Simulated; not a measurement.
# BH₄ (doublet): correlated methods under varied settings at scale of all distances = 1.000

Aim: run BH₄ (doublet) at one geometry under a spread of methods and options, and see what each costs and gives.

The runs use an electronic-structure code, Gaussian basis; the settings change from run to run.

13 further runs of the same task are left out: 12 that didn't finish, 1 set aside as unsound or not needed.

### Step 1. What is computed

The geometry derives from a PBE0/def2-TZVP stationary point (not a proven minimum). All distances are scaled together.

5 atoms, charge 0, spin multiplicity 2.

Atoms are counted from 1 here; the program's logs count them from 0.

Bond lengths: B1–H2 1.220 Å, B1–H3 1.220 Å, B1–H4 1.220 Å, B1–H5 1.220 Å. Angles: H2–B1–H3 96.8°, H2–B1–H4 96.8°, H2–B1–H5 139.9°, H3–B1–H4 139.9°, H3–B1–H5 96.8°, H4–B1–H5 96.8°.

As a file:

```xyz
5
BH4
B     0.0000    0.0000    0.0000
H     0.4147    0.8125    0.8107
H    -0.4243   -0.8077    0.8105
H    -0.4128    0.8086   -0.8154
H     0.4225   -0.8134   -0.8057
```

### Step 2. NEVPT4(SD)(3,3)/6-31G

Input file in.yaml:

```yaml
crystal:
  periodic: [false, false, false]
  atoms:
    - {symbol: B, position_ang: [0.000000, 0.000000, 0.000000]}
    - {symbol: H, position_ang: [0.414685, 0.812495, 0.810653]}
    - {symbol: H, position_ang: [-0.424327, -0.807694, 0.810461]}
    - {symbol: H, position_ang: [-0.412812, 0.808646, -0.815443]}
    - {symbol: H, position_ang: [0.422454, -0.813448, -0.805671]}
basis:
  gaussian: {orbitals: 6-31G}
magnetization: {spin_polarized: false, initial_magnetization: 1}
correlation: {method: fic_nevpt4_sd, electrons: outside_noble_gas, active_space: {window: {electrons: 3, orbitals: 3}}}
```

On the command line:

```console
$ dft run in.yaml --threads 1 --pin off --events-out ev --progress --plain --max-ram 2393MiB
```

What it wrote:

```text
Functional definition: HF
  name "HF"
  cite "Fock, Z. Phys. 61, 126 (1930) doi:10.1007/BF01340294"
  parent pbe
  exchange = exact_x
  correlation = 0
254 factors; integrals over basis functions are off by at most 2.5e-4 eV
mean field evaluation 1: about -730.2635 eV, gradient 9.2e0 eV
mean field evaluation 2: about -730.2636 eV, gradient 9.2e0 eV
mean field evaluation 4: about -730.5978 eV, gradient 1.8e-1 eV
mean field evaluation 8: about -730.5980 eV, gradient 9.5e-5 eV
mean field -730.59795517 eV, -26.8489796353 hartree, gradient 4.6e-7 eV, S^2 0.750000; 0 other end points of the search recorded, 0 dependent functions left out
reference -730.59795517 eV, -26.8489796353 hartree; 5, 4 occupied and 12, 13 virtual orbitals, 254 factors
state -730.99133317 eV, -26.8634360103 hartree
state -730.99133317 eV, -26.8634360103 hartree; corrected -733.18958277 eV, -26.9442201929 hartree
Total energy: -733.18958277 eV, -26.9442201929 hartree
```

Wall time 1.3 s (1 thread of Intel Xeon at 2.50GHz, shared host).

From the report: 9 determinants; active occupations 1.98, 1.00, 0.02.

### Step 3. BCCD on UHF/6-31G

Changes to in.yaml since step 2:

```diff
@@ -10,3 +10,4 @@
   gaussian: {orbitals: 6-31G}
-magnetization: {spin_polarized: false, initial_magnetization: 1}
-correlation: {method: fic_nevpt4_sd, electrons: outside_noble_gas, active_space: {window: {electrons: 3, orbitals: 3}}}
+magnetization: {spin_polarized: true, initial_magnetization: 1}
+correlation: {method: bccd, electrons: outside_noble_gas}
+scf: {lower_state_search: light}
```

The command is unchanged.

What it wrote (excerpt; [...] marks lines left out):

```text
Functional definition: HF
  name "HF"
  cite "Fock, Z. Phys. 61, 126 (1930) doi:10.1007/BF01340294"
  parent pbe
[...]
254 factors; integrals over basis functions are off by at most 2.5e-4 eV
[...]
mean field -730.68939461 eV, -26.8523399730 hartree, gradient 2.2e-6 eV, S^2 0.762722; 2 other end points of the search recorded, 0 dependent functions left out
determinant -730.68939461 eV, -26.8523399730 hartree, with singles and doubles -733.21580977 eV, -26.9451840175 hartree
determinant -727.52932766 eV, -26.7362096543 hartree, with singles and doubles -730.10138694 eV, -26.8307310896 hartree
1 core orbitals not correlated: weight in the atoms' cores, before any rotation towards them, 1.000 or more for the frozen orbitals, at most 0.000 for the correlated occupied ones
reference -730.68939461 eV, -26.8523399730 hartree; 4, 3 occupied and 12, 13 virtual orbitals, 254 factors
second order -1.89184129 eV of doubles, -0.00000000 eV of singles
cycle   1  -2.52704756 eV  change   -6.3e-4 eV  update   2.7e-3
[...]
cycle   7  -2.52690979 eV  change    2.4e-7 eV  update   2.3e-6
Total energy: -733.21630441 eV, -26.9452021951 hartree
```

Run time: 1.6 s. Hardware: 1 thread of Intel Xeon at 2.50GHz, shared host.

From the report: ⟨S²⟩ of the determinant 0.763 (pure doublet: 0.75); correlation -2.5269 eV; largest double amplitude 0.06.

### Step 4. CCSDT on UHF/6-31G

Changes to in.yaml since step 3:

```diff
@@ -11,3 +11,4 @@
 magnetization: {spin_polarized: true, initial_magnetization: 1}
-correlation: {method: bccd, electrons: outside_noble_gas}
-scf: {lower_state_search: light}
+correlation: {method: ccsdt, electrons: outside_noble_gas}
+accuracy: high
+output: {forces: true}
```

Same command.

What it wrote (excerpt; [...] marks lines left out):

```text
Functional definition: HF
  name "HF"
  cite "Fock, Z. Phys. 61, 126 (1930) doi:10.1007/BF01340294"
  parent pbe
[...]
410 factors; integrals over basis functions are off by at most 2.4e-9 eV
[...]
mean field -730.68941715 eV, -26.8523408012 hartree, gradient 1.5e-8 eV, S^2 0.762722; 2 other end points of the search recorded, 0 dependent functions left out
determinant -730.68941715 eV, -26.8523408012 hartree, with singles and doubles -733.21584039 eV, -26.9451851428 hartree
determinant -727.52935618 eV, -26.7362107026 hartree, with singles and doubles -730.10141991 eV, -26.8307323013 hartree
1 core orbitals not correlated: weight in the atoms' cores, before any rotation towards them, 1.000 or more for the frozen orbitals, at most 0.000 for the correlated occupied ones
reference -730.68941715 eV, -26.8523408012 hartree; 4, 3 occupied and 12, 13 virtual orbitals, 410 factors
second order -1.89187215 eV of doubles, -0.00000000 eV of singles
cycle   1  -2.31596234 eV  change   -4.2e-1 eV  update   5.3e-2
[...]
cycle  21  -2.58529979 eV  change   2.5e-10 eV  update  1.5e-10
[...]
Total energy: -733.27471694 eV, -26.9473488160 hartree
Atom 0 at     0.000000     0.000000     0.000000 Å, force     0.000003    -0.000000     0.000000 eV/Å
Atom 1 at     0.414685     0.812495     0.810653 Å, force     0.161373     0.189038     0.189068 eV/Å
Atom 2 at    -0.424327    -0.807694     0.810461 Å, force    -0.163619    -0.187924     0.188256 eV/Å
Atom 3 at    -0.412812     0.808646    -0.815443 Å, force    -0.160938     0.188293    -0.190187 eV/Å
Atom 4 at     0.422454    -0.813448    -0.805671 Å, force     0.163181    -0.189407    -0.187137 eV/Å
Dipole moment:     0.000000    -0.000000     0.000000 e Å
```

Wall time 7 s (1 thread of Intel Xeon at 2.50GHz, shared host).

From the report: ⟨S²⟩ of the determinant 0.763 (pure doublet: 0.75); correlation -2.5853 eV; T1 0.013; largest double amplitude 0.06.

### Step 5. MRCISD+Q(7,4)/def2-mTZVP

Changes to in.yaml since step 4:

```diff
@@ -9,6 +9,5 @@
 basis:
-  gaussian: {orbitals: 6-31G}
-magnetization: {spin_polarized: true, initial_magnetization: 1}
-correlation: {method: ccsdt, electrons: outside_noble_gas}
+  gaussian: {orbitals: def2-mTZVP}
+magnetization: {spin_polarized: false, initial_magnetization: 1}
+correlation: {method: fic_mrcisd_q, electrons: outside_noble_gas, active_space: {window: {electrons: 7, orbitals: 4}, states: [{multiplicity: 2, weights: [1, 0.5]}]}}
 accuracy: high
-output: {forces: true}
```

Same command.

What it wrote (excerpt; [...] marks lines left out):

```text
Functional definition: HF
  name "HF"
  cite "Fock, Z. Phys. 61, 126 (1930) doi:10.1007/BF01340294"
  parent pbe
[...]
642 factors; integrals over basis functions are off by at most 8.5e-9 eV
[...]
mean field -731.09781230 eV, -26.8673490463 hartree, gradient 1.8e-8 eV, S^2 0.750000; 0 other end points of the search recorded, 0 dependent functions left out
reference -731.09781230 eV, -26.8673490463 hartree; 5, 4 occupied and 26, 27 virtual orbitals, 642 factors
state -731.08378972 eV, -26.8668337256 hartree
state -727.66643376 eV, -26.7412482107 hartree
contracted CI cycle   1: correlation 0.00000000 eV, 0.0000000000 hartree, residual 1.47e1 eV
contracted CI cycle   2: correlation -3.12330190 eV, -0.1147792277 hartree, residual 2.73e0 eV
contracted CI cycle   3: correlation -3.24938231 eV, -0.1194125973 hartree, residual 6.51e-1 eV
[...]
contracted CI cycle   6: correlation -3.56894714 eV, -0.1311563884 hartree, residual 2.08e-2 eV
contracted CI cycle   7: correlation -3.56895485 eV, -0.1311566715 hartree, residual 5.61e-3 eV
contracted CI cycle   8: correlation -3.56895537 eV, -0.1311566906 hartree, residual 1.27e-3 eV
contracted CI cycle   9: correlation -3.56895539 eV, -0.1311566916 hartree, residual 3.17e-4 eV
contracted CI cycle  10: correlation -3.56895540 eV, -0.1311566917 hartree, residual 8.71e-5 eV
contracted CI cycle  11: correlation -3.56895540 eV, -0.1311566917 hartree, residual 2.44e-5 eV
contracted CI cycle  12: correlation -3.56895540 eV, -0.1311566917 hartree, residual 6.32e-6 eV
contracted CI cycle  13: correlation -3.56895540 eV, -0.1311566917 hartree, residual 1.59e-6 eV
contracted CI cycle  14: correlation -3.56895540 eV, -0.1311566917 hartree, residual 4.06e-7 eV
state -727.66643376 eV, -26.7412482107 hartree; corrected -731.54883971 eV, -26.8839239976 hartree
Total energy: -733.55715409 eV, -26.9577281901 hartree
```

It took 2.7 s on 1 thread of Intel Xeon at 2.50GHz, shared host.

From the report: 2 determinants; active occupations (of the averaged states) 2.00, 2.00, 1.67, 1.33.

### Step 6. CASSCF(7,6)/6-31G

Changes to in.yaml since step 5:

```diff
@@ -9,5 +9,4 @@
 basis:
-  gaussian: {orbitals: def2-mTZVP}
+  gaussian: {orbitals: 6-31G}
 magnetization: {spin_polarized: false, initial_magnetization: 1}
-correlation: {method: fic_mrcisd_q, electrons: outside_noble_gas, active_space: {window: {electrons: 7, orbitals: 4}, states: [{multiplicity: 2, weights: [1, 0.5]}]}}
-accuracy: high
+correlation: {active_space: {window: {electrons: 7, orbitals: 6}, states: [{multiplicity: 2, weights: [0.5, 0.5, 1, 0.5]}]}}
```

Same command.

What it wrote:

```text
Functional definition: HF
  name "HF"
  cite "Fock, Z. Phys. 61, 126 (1930) doi:10.1007/BF01340294"
  parent pbe
  exchange = exact_x
  correlation = 0
398 factors; integrals over basis functions are off by at most 6.1e-8 eV
mean field evaluation 1: about -730.2635 eV, gradient 9.2e0 eV
mean field evaluation 2: about -730.2636 eV, gradient 9.2e0 eV
mean field evaluation 4: about -730.5979 eV, gradient 1.8e-1 eV
mean field evaluation 8: about -730.5980 eV, gradient 9.5e-5 eV
mean field -730.59797607 eV, -26.8489804036 hartree, gradient 4.6e-7 eV, S^2 0.750000; 0 other end points of the search recorded, 0 dependent functions left out
reference -730.59797607 eV, -26.8489804036 hartree; 5, 4 occupied and 12, 13 virtual orbitals, 398 factors
state -731.26686011 eV, -26.8735614387 hartree
state -728.08208062 eV, -26.7565229510 hartree
state -727.99434235 eV, -26.7532986290 hartree
state -723.72860166 eV, -26.5965355502 hartree
Total energy: -727.81324542 eV, -26.7466434395 hartree
```

Run time: 10 s. Hardware: 1 thread of Intel Xeon at 2.50GHz, shared host.

From the report: 300 determinants; active occupations (of the averaged states) 1.98, 1.78, 1.58, 1.40, 0.23, 0.02.

### Step 7. BCCD(T) on UHF/STO-3G

Changes to in.yaml since step 6:

```diff
@@ -9,4 +9,6 @@
 basis:
-  gaussian: {orbitals: 6-31G}
-magnetization: {spin_polarized: false, initial_magnetization: 1}
-correlation: {active_space: {window: {electrons: 7, orbitals: 6}, states: [{multiplicity: 2, weights: [0.5, 0.5, 1, 0.5]}]}}
+  gaussian: {orbitals: STO-3G}
+magnetization: {spin_polarized: true, initial_magnetization: 1}
+correlation: {method: bccd_t, electrons: outside_noble_gas}
+scf: {omitted_lower_state_checks: [cluster_reference]}
+output: {forces: true}
```

Launched as before.

What it wrote (excerpt; [...] marks lines left out):

```text
Functional definition: HF
  name "HF"
  cite "Fock, Z. Phys. 61, 126 (1930) doi:10.1007/BF01340294"
  parent pbe
[...]
114 factors; integrals over basis functions are off by at most 1.2e-5 eV
[...]
mean field -721.71236330 eV, -26.5224401572 hartree, gradient 2.4e-6 eV, S^2 0.761032; 0 other end points of the search recorded, 0 dependent functions left out
1 core orbitals not correlated: weight in the atoms' cores, before any rotation towards them, 1.000 or more for the frozen orbitals, at most 0.000 for the correlated occupied ones
reference -721.71236330 eV, -26.5224401572 hartree; 4, 3 occupied and 4, 5 virtual orbitals, 114 factors
second order -1.22624898 eV of doubles, -0.00000000 eV of singles
cycle   1  -1.63490111 eV  change   -4.1e-1 eV  update   5.3e-2
[...]
cycle  10  -1.89200137 eV  change    8.0e-7 eV  update   2.3e-7
perturbative correction -0.01773086 eV, -0.0006515970 hartree
[...]
Total energy: -723.62209553 eV, -26.5926215219 hartree
Atom 0 at     0.000000     0.000000     0.000000 Å, force     0.000003    -0.000000    -0.000000 eV/Å
Atom 1 at     0.414685     0.812495     0.810653 Å, force     0.202279    -0.209510    -0.206845 eV/Å
Atom 2 at    -0.424327    -0.807694     0.810461 Å, force    -0.199799     0.208270    -0.210470 eV/Å
Atom 3 at    -0.412812     0.808646    -0.815443 Å, force    -0.202763    -0.207812     0.208074 eV/Å
Atom 4 at     0.422454    -0.813448    -0.805671 Å, force     0.200279     0.209052     0.209241 eV/Å
Dipole moment:     0.000000     0.000000     0.000000 e Å
Checks for a lower state left out: cluster_reference
```

Run time: 1.5 s. Hardware: 1 thread of Intel Xeon at 2.50GHz, shared host.

From the report: ⟨S²⟩ of the determinant 0.761 (pure doublet: 0.75); correlation -1.9097 eV; largest double amplitude 0.07.

### Step 8. MRCISD+Q(relaxed)(7,5)/6-31G*

Input file in.yaml:

```yaml
crystal:
  periodic: [false, false, false]
  atoms:
    - {symbol: B, position_ang: [0.000000, 0.000000, 0.000000]}
    - {symbol: H, position_ang: [0.414685, 0.812495, 0.810653]}
    - {symbol: H, position_ang: [-0.424327, -0.807694, 0.810461]}
    - {symbol: H, position_ang: [-0.412812, 0.808646, -0.815443]}
    - {symbol: H, position_ang: [0.422454, -0.813448, -0.805671]}
basis:
  gaussian: {orbitals: "6-31G*"}
magnetization: {spin_polarized: false, initial_magnetization: 1}
correlation: {method: fic_mrcisd_q_relaxed, electrons: outside_noble_gas, active_space: {window: {electrons: 7, orbitals: 5}, states: [{multiplicity: 2, weights: [1, 1, 1]}, {multiplicity: 4, weights: [1]}], root: 1}}
```

Launched as before.

What it wrote (excerpt; [...] marks lines left out):

```text
Functional definition: HF
  name "HF"
  cite "Fock, Z. Phys. 61, 126 (1930) doi:10.1007/BF01340294"
  parent pbe
[...]
457 factors; integrals over basis functions are off by at most 1.3e-7 eV
[...]
mean field -730.93913145 eV, -26.8615176324 hartree, gradient 4.4e-7 eV, S^2 0.750000; 0 other end points of the search recorded, 0 dependent functions left out
reference -730.93913145 eV, -26.8615176324 hartree; 5, 4 occupied and 18, 19 virtual orbitals, 457 factors
state -731.17578350 eV, -26.8702144350 hartree
state -728.09124460 eV, -26.7568597212 hartree
state -727.69423826 eV, -26.7422700070 hartree
contracted CI cycle   1: correlation 0.00000000 eV, 0.0000000000 hartree, residual 1.38e1 eV
contracted CI cycle   2: correlation -2.91766653 eV, -0.1072222674 hartree, residual 2.49e0 eV
contracted CI cycle   3: correlation -3.02663559 eV, -0.1112268063 hartree, residual 6.77e-1 eV
[...]
contracted CI cycle   2: correlation -2.75986982 eV, -0.1014233450 hartree, residual 2.28e0 eV
contracted CI cycle   3: correlation -2.86846132 eV, -0.1054140091 hartree, residual 7.67e-1 eV
contracted CI cycle   4: correlation -2.88317151 eV, -0.1059545985 hartree, residual 2.75e-1 eV
contracted CI cycle   5: correlation -2.88552716 eV, -0.1060411674 hartree, residual 1.08e-1 eV
contracted CI cycle   6: correlation -2.88596336 eV, -0.1060571973 hartree, residual 4.64e-2 eV
contracted CI cycle   7: correlation -2.88601821 eV, -0.1060592131 hartree, residual 1.47e-2 eV
contracted CI cycle   8: correlation -2.88602293 eV, -0.1060593864 hartree, residual 4.25e-3 eV
contracted CI cycle   9: correlation -2.88602335 eV, -0.1060594018 hartree, residual 1.14e-3 eV
contracted CI cycle  10: correlation -2.88602338 eV, -0.1060594029 hartree, residual 2.92e-4 eV
state -722.76525068 eV, -26.5611330546 hartree; corrected -725.84710761 eV, -26.6743892078 hartree
Total energy: -731.29597026 eV, -26.8746312168 hartree
```

Wall time 3.2 s (1 thread of Intel Xeon at 2.50GHz, shared host).

From the report: 15 determinants; active occupations (of the averaged states) 1.99, 1.75, 1.49, 1.49, 0.27.

### Step 9. BCCD on UHF/def2-SVPD

Input file in.yaml:

```yaml
crystal:
  periodic: [false, false, false]
  atoms:
    - {symbol: B, position_ang: [0.000000, 0.000000, 0.000000]}
    - {symbol: H, position_ang: [0.414685, 0.812495, 0.810653]}
    - {symbol: H, position_ang: [-0.424327, -0.807694, 0.810461]}
    - {symbol: H, position_ang: [-0.412812, 0.808646, -0.815443]}
    - {symbol: H, position_ang: [0.422454, -0.813448, -0.805671]}
basis:
  gaussian: {orbitals: def2-SVPD}
magnetization: {spin_polarized: true, initial_magnetization: 1}
correlation: {method: bccd, electrons: outside_noble_gas}
accuracy: high
scf: {lower_state_search: light}
```

Launched as before.

What it wrote (excerpt; [...] marks lines left out):

```text
Functional definition: HF
  name "HF"
  cite "Fock, Z. Phys. 61, 126 (1930) doi:10.1007/BF01340294"
  parent pbe
[...]
1071 factors; integrals over basis functions are off by at most 3.1e-9 eV
[...]
mean field -730.66601049 eV, -26.8514806223 hartree, gradient 1.0e-8 eV, S^2 0.769785; 2 other end points of the search recorded, 0 dependent functions left out
determinant -730.66601049 eV, -26.8514806223 hartree, with singles and doubles -734.74632456 eV, -27.0014293988 hartree
determinant -727.58796615 eV, -26.7383645792 hartree, with singles and doubles -731.62400053 eV, -26.8866861071 hartree
1 core orbitals not correlated: weight in the atoms' cores, before any rotation towards them, 1.000 or more for the frozen orbitals, at most 0.000 for the correlated occupied ones
reference -730.66601049 eV, -26.8514806223 hartree; 4, 3 occupied and 47, 48 virtual orbitals, 1071 factors
second order -3.28886202 eV of doubles, -0.00000000 eV of singles
cycle   1  -4.04100827 eV  change   -1.9e-1 eV  update   1.9e-2
[...]
cycle  18  -4.04689224 eV  change  -1.9e-10 eV  update  6.6e-10
Total energy: -734.71290272 eV, -27.0002011689 hartree
```

Wall time 13 s (1 thread of Intel Xeon at 2.50GHz, shared host); peak memory 0.31 GiB.

From the report: ⟨S²⟩ of the determinant 0.770 (pure doublet: 0.75); correlation -4.0469 eV; largest double amplitude 0.04.

### Step 10. CCSDT on UHF/def2-SVP

Changes to in.yaml since step 9:

```diff
@@ -9,6 +9,5 @@
 basis:
-  gaussian: {orbitals: def2-SVPD}
+  gaussian: {orbitals: def2-SVP}
 magnetization: {spin_polarized: true, initial_magnetization: 1}
-correlation: {method: bccd, electrons: outside_noble_gas}
-accuracy: high
-scf: {lower_state_search: light}
+correlation: {method: ccsdt, electrons: outside_noble_gas}
+scf: {lower_state_search: off}
```

Launched as before.

What it wrote (excerpt; [...] marks lines left out):

```text
Functional definition: HF
  name "HF"
  cite "Fock, Z. Phys. 61, 126 (1930) doi:10.1007/BF01340294"
  parent pbe
[...]
638 factors; integrals over basis functions are off by at most 2.0e-7 eV
[...]
mean field -730.63727010 eV, -26.8504244324 hartree, gradient 2.5e-6 eV, S^2 0.767458; 0 other end points of the search recorded, 0 dependent functions left out
1 core orbitals not correlated: weight in the atoms' cores, before any rotation towards them, 1.000 or more for the frozen orbitals, at most 0.000 for the correlated occupied ones
reference -730.63727010 eV, -26.8504244324 hartree; 4, 3 occupied and 29, 30 virtual orbitals, 638 factors
second order -3.14129941 eV of doubles, -0.00000000 eV of singles
cycle   1  -3.67865775 eV  change   -5.4e-1 eV  update   5.7e-2
[...]
cycle  13  -3.99141987 eV  change    5.2e-7 eV  update   1.3e-7
Total energy: -734.62868996 eV, -26.9971064070 hartree
Checks for a lower state left out: stability, starts, cluster_reference, orbital_swaps, neighbouring_geometries, increment
```

It took 7 s on 1 thread of Intel Xeon at 2.50GHz, shared host.

From the report: ⟨S²⟩ of the determinant 0.767 (pure doublet: 0.75); correlation -3.9914 eV; T1 0.015; largest double amplitude 0.05.

### Step 11. All runs side by side

Where basis and cores are those of an earlier FCI/6-31G run (-733.2763 eV), and the state is the same kind, the miss against it is given.

| level | correlated | functions | energy (eV) | from FCI (meV) | time |
| --- | --- | --- | --- | --- | --- |
| NEVPT4(SD)(3,3)/6-31G | outside noble gas | 17 | -733.1896 | 86.7 | 1.3 s |
| BCCD on UHF/6-31G | outside noble gas | 17 | -733.2163 | 60.0 | 1.6 s |
| CCSDT on UHF/6-31G | outside noble gas | 17 | -733.2747 | 1.5 | 7 s |
| MRCISD+Q(7,4)/def2-mTZVP (mean of several states) | outside noble gas | 31 | -733.5572 |  | 2.7 s |
| CASSCF(7,6)/6-31G (mean of several states) |  | 17 | -727.8132 |  | 10 s |
| BCCD(T) on UHF/STO-3G | outside noble gas | 9 | -723.6221 |  | 1.5 s |
| MRCISD+Q(relaxed)(7,5)/6-31G* (excited root 1 of an average) | outside noble gas | 23 | -731.2960 |  | 3.2 s |
| BCCD on UHF/def2-SVPD | outside noble gas | 52 | -734.7129 |  | 13 s |
| CCSDT on UHF/def2-SVP | outside noble gas | 34 | -734.6287 |  | 7 s |

### Step 12. What came out

```
quantity                         value
    runs                             9
quickest  NEVPT4(SD)(3,3)/6-31G, 1.3 s
 slowest   BCCD on UHF/def2-SVPD, 13 s
```

In words: Total energies in different bases, with other cores or another treatment of relativity can't be set against each other. BCCD on UHF/def2-SVPD took 9 times as long as NEVPT4(SD)(3,3)/6-31G; the jobs differ in more than the method. Among the correlated runs with a miss given, it spans +2 to +87 meV.
